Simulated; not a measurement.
With r²SCAN (plane waves, PAW), PdS2 in the orthorhombic phase (Pbca; Pd on 4a, S on 8c) relaxes to a = 5.483 Å, b = 5.571 Å, c = 7.888 Å. Pd has 4 nearest neighbours from 2.33 Å (square planar). Against the elements it lies at -0.35 eV/atom, with no fitted shifts.

It is gapped at this level: 0.36 eV (indirect).

Measured, for comparison: gap (eV) 0.70 [indirect, bulk, cited; temperature not stated; as given in Two-dimensional noble-metal chalcogenides and phosphochalcogenides, Angew. Chem. Int. Ed. (2020), anie201914886, PMC7463173] against 0.36 (no spin–orbit coupling). The calculation is for a static lattice.

The first step of the workflow began from a Materials Project structure, measured or hypothetical; the Crystallography Open Database files this formula in space group No. 61, but the cells were not matched. Whether it is the stable phase at ambient conditions was not checked. Symmetry was held in the r²SCAN relaxation; whether a distortion lowers the energy is not shown. No spin polarisation was allowed. A crystal of weakly bound layers computed without a dispersion correction: the cell and the soft elastic constants depend strongly on that. The references are the lowest solids computed at this level, not always the standard phases. Scalar-relativistic: spin–orbit coupling is off unless named, which matters more the heavier the elements.

Potentials: the earlier of the program's two PAW sets. The files were generated under PBE; for other functionals the program regenerates the frozen cores, and for LDA and PBEsol the local potential too.
